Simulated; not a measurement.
With the unnamed program at the PBEsol level (PAW), TaNO in the monoclinic phase (P2_1/c; Ta on 4e, N on 4e, O on 4e) relaxes to a = 4.953 Å, b = 5.023 Å, c = 5.172 Å, β = 99.8°. Against the elements it lies at -2.01 eV/atom, with no fitted shifts.

It is gapped at this level: 1.87 eV (indirect). The screened hybrid HSE06 puts the gap at 3.11 eV. Gap from PBEsol with spin–orbit coupling: 1.86 eV. Electrons at the band edge weigh 0.57, 0.89, 1.1 mₑ (principal values).

An equation-of-state fit gives a bulk modulus of 2740 kbar.

Measured, for comparison: gap (eV) 2.50 [optical gap; temperature not stated; as given in Shiyou Chen, Lin-Wang Wang, Applied Physics Letters (2011), arXiv:1110.5603] against 1.87 (1.86 with spin–orbit coupling); HSE06 3.11. The calculation is for a static lattice.

The workflow started from a Materials Project entry (that database holds measured and hypothetical structures alike); the Crystallography Open Database files this formula in space group No. 14, but the cells were not matched. Whether it is the stable phase at ambient conditions was not checked. The cell was relaxed with PBEsol under the symmetry of its start; whether a distortion lowers the energy is not shown. The run is not spin-polarised. The references are the lowest solids computed at this level, not always the standard phases (solids in place of the gases). Spin–orbit coupling is left out wherever it is not named.

Potentials: the later of the program's two PAW sets.
